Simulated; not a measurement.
For rock-salt SrS, LDA (plane waves, PAW) gives:

| Property | Value |
|---|---|
| lattice constant a | 5.904 Å |
| bulk modulus | 58.4 GPa |
| cohesive energy | 5.14 eV/atom |
| band gap | 2.14 eV |

Q: What does r²SCAN (plane waves, PAW) give for the same quantities?

A: 
- lattice constant a: 6.043 Å (increases by 2.4 %)
- bulk modulus: 52.3 GPa (drops by 10 %)
- cohesive energy: 4.84 eV/atom (decreases by 0.30 eV/atom)
- band gap: 2.92 eV (increases by 0.78 eV)

For comparison: lattice constant a 6.024 Å (measured, temperature not stated, not corrected to a static lattice; as tabulated in Roshan et al. (2021), arXiv:2110.13857); cohesive energy 4.75 ± 0.03 eV/atom (worked out here from tabulated enthalpies at 298 K, copied from a table, unchecked, brought to a static lattice with a Debye model, atoms in their spin–orbit ground levels; inputs from the CRC Handbook).

Changes are worked out from the printed values.

Unless a cell is named, each level is at its own relaxed cell (LDA 25.72, r²SCAN 27.58 Å³/atom).

Spin–orbit coupling is included only where a level's name says +SOC; with heavier elements it mostly lowers gaps and can invert bands. Density-functional gaps are differences of (generalised) Kohn–Sham levels.

The program's density-functional and Hartree–Fock values are scalar-relativistic unless marked +SOC, with PAW data made under PBE.
